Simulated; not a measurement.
Rh (fcc (Cu type)): measured values beside static-lattice DFT from the program (plane waves, PAW), each functional on its own relaxed cell.

Basis and source of the measured values:
- a, V: static lattice; 0 K; static lattice: zero-point anharmonic expansion removed; as given in Daniel Mejia-Rodriguez, S. B. Trickey, Physical review. B. (2018), arXiv:1807.09216
- B₀: static lattice; 0 K; corrected for temperature and zero-point phonon effects; as given in H. Levämäki, M. P. J. Punkkinen, K. Kokko et al., Physical Review B (2014), arXiv:1402.3671
- C11, C12, C44: temperature not stated; as given in Michael J. Mehl, Dimitrios A. Papaconstantopoulos, Physical review. B, Condensed matter (1996), arXiv:mtrl-th/9602003

```tsv
quantity	measured	LDA	PBE	PBE+D3(BJ)	PBEsol	r²SCAN	r²SCAN+D4
a (Å)	…	3.754	3.830	3.793	3.780	3.800	3.788
V (Å³/atom)	…	13.22	14.04	13.65	13.50	13.72	13.59
B₀ (GPa)	…	317	257	281	295	282	292
C11 (GPa)	…	499	409	448	468	445	459
C12 (GPa)	…	226	181	198	209	200	208
C44 (GPa)	…	221	183	205	210	196	203
```

Problem. What belongs in the gaps?

Solution. 
- a (Å), measured: 3.794
- V (Å³/atom), measured: 13.65
- B₀ (GPa), measured: 271
- C11 (GPa), measured: 413
- C12 (GPa), measured: 194
- C44 (GPa), measured: 184

Errors where the measurement is reduced to the static lattice: a: LDA -1.1 %, PBE 0.9 %, PBE+D3(BJ) 0.0 %, PBEsol -0.4 %, r²SCAN 0.2 %, r²SCAN+D4 -0.2 %; V: LDA -3.1 %, PBE 2.9 %, PBE+D3(BJ) -0.1 %, PBEsol -1.1 %, r²SCAN 0.5 %, r²SCAN+D4 -0.5 %; B₀: LDA 17.0 %, PBE -5.2 %, PBE+D3(BJ) 3.8 %, PBEsol 8.9 %, r²SCAN 4.0 %, r²SCAN+D4 7.6 %.

Where the basis is not the static lattice, differences also hold thermal and zero-point effects, which the calculations leave out.

All cells were relaxed under the symmetry of their starts (and spin orders); stability against distortions was not tested throughout. Rows with no word on spin ran without spin polarisation. Scalar-relativistic: spin–orbit coupling is off unless named, which matters more the heavier the elements.

Potentials: the later of the program's two PAW sets.

The program is a plane-wave DFT code.
